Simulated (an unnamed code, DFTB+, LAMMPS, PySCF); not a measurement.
# Ladder of methods for the cohesive energy of diamond-structure Si

Reference value: 4.68 ± 0.08 eV/atom (measured, from 0 K enthalpies of formation; zero-point vibration energy (9/8 kB θD) added; as tabulated in Csonka et al. (2009), arXiv:0903.4037).

Problem. What do Stillinger–Weber Si.sw, DFTB Si–O set cp2k-nonscc-sid, LDA, PBE, r²SCAN, PBE0, Hartree–Fock give, and how far is each from the reference?

Solution. 
| level (code) | value (eV/atom) | cell (Å³/atom) | error (eV/atom) |
|---|---|---|---|
| Stillinger–Weber Si.sw (LAMMPS) | 4.34 | 20.02 | -0.34 |
| DFTB Si–O set cp2k-nonscc-sid (DFTB+) | 5.11 | 19.59 | +0.43 |
| LDA (unnamed code) | 5.29 | 19.70 | +0.61 |
| PBE (PySCF) | 4.49 ± 0.07 | 20.59 | -0.19 |
| r²SCAN (unnamed code) | 4.67 | 20.17 | -0.01 |
| PBE0 (PySCF) | 4.51 ± 0.07 | 20.14 | -0.17 |
| Hartree–Fock (PySCF) | 3.11 ± 0.1 | 20.87 | -1.57 |

Leaving aside DFTB Si–O set cp2k-nonscc-sid (doubt noted below): Once the reference is moved by up to 0.08 eV/atom (a margin picked here for doubts on the reference and the settings) and values within 0.03 eV/atom count as equal, the nearest can be r²SCAN (-0.01 eV/atom) or PBE0 (-0.17 eV/atom), and, within its own bar of 0.07 eV/atom, also PBE (-0.19 eV/atom); the bars don't separate PBE from PBE0. Among them Hartree–Fock (-1.57 eV/atom) misses by most. Within 0.5 eV/atom: Stillinger–Weber Si.sw, PBE, r²SCAN, PBE0.

Free atoms are spin-polarised, in the lowest state found; at levels without +SOC their spin–orbit coupling is left out.  A ± on a computed value is a rough bar: the spread of its extrapolation, a floor set from checks against published values, or a statistical error. DFTB Si–O set cp2k-nonscc-sid: the free atoms are run in the same model without spin. DFTB Si–O set cp2k-nonscc-sid: this tight-binding set is not self-consistent in the charges. Each level is taken at its own relaxed cell. Cutoffs differ between the levels. The unnamed code's density-functional and Hartree–Fock values are scalar-relativistic unless marked +SOC, with PAW data made under PBE.

Empirical potentials (Stillinger–Weber Si.sw) are fitted to chosen data: where that held the value shown, agreement is built in, and what lay outside the fit can be far off.

Differences are worked out from the printed values.

The unnamed code is an electronic-structure program.
